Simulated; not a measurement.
Lattice thermal conductivity (direction average) of ZnS (zinc blende, F-43m) from the linearised phonon Boltzmann equation (three-phonon plus isotope scattering), DFT at the r2SCAN level; third-order constants from a 54-atom supercell out to 4.9 Å, harmonic mesh 6×6×6, k mesh 6×6×6, scattering mesh 17×17×17. Another polymorph of this substance is known too; which is more stable was not tested here. Dynamical quadrupoles are not included, which affects long acoustic waves in this non-centrosymmetric crystal.

| T (K) | κ (W/m/K) |
|---|---|
| 200 | 64.6 |
| 250 | 50.8 |
| 300 | 42.2 |
| 400 | 31.8 |
| 500 | 25.7 |
| 600 | 21.7 |
| 800 | ? |

Fit a power law y = A x^b to κ (y) against T (x) over the rows shown, predict the withheld row, and say how far to trust it.

With u = ln x and v = ln y, the means are 5.854 and 3.604, Σ(u−ū)(v−v̄) = -0.8768 and Σ(u−ū)² = 0.8856, so the slope is -0.990 and the intercept 9.399. The largest residual of the fit is 0.90. At x = 800 it predicts 16.1; the computed value is 16.6, so the extrapolation misses by -0.5 (-2.7 %). The form of the fit is imposed, not derived, and one withheld row is a single test of it.

Computed at 300 K against measurement: lattice thermal conductivity 42 computed, 27 measured W/(m K) (+56 %; Cormac Toher, Corey Oses, Jose J. Plata et al., Physical Review Materials (2017), arXiv:1611.05714).  

Supercell, cutoff and meshes were set by a common rule and not converged for this crystal in particular.

The crystal is held in this phase throughout; melting and phase transitions are not modelled.
